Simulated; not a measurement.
RuO2 (rutile, P4_2/mnm), plane-wave PAW PBE, all energies at zero smearing, with the estimated change up to a 700 eV cutoff added, with one set of potentials and settings (totals compare only within such a set). Cell of 6 atoms (2 Ru, 4 O): -14023.503 eV.

| element | reference phase | E (eV/atom) |
|---|---|---|
| Ru | P6_3/mmc, 2 atoms in the cell | -5878.7331 |
| O | C2/m, 4 atoms in the cell, spin-polarised | -565.0042 |

Formation energy per atom, worked out: (-14023.503 − 2×(-5878.7331) − 4×(-565.0042))/6 = -1.003 eV/atom (-97 kJ per mol of atoms), at 0 K, without zero-point energy or fitted corrections.

Measured, for comparison: ΔH_f (eV/atom) -1.05 [room temperature; 298 K; as given in arXiv:1811.08952] against -1.00. The calculation is for a static lattice.

The cell was relaxed with PBE under the symmetry of its start. The run is not spin-polarised. The references are the lowest solids computed at this level, not always the standard phases (solids in place of the gases).

Potentials: the earlier of the program's two PAW sets.
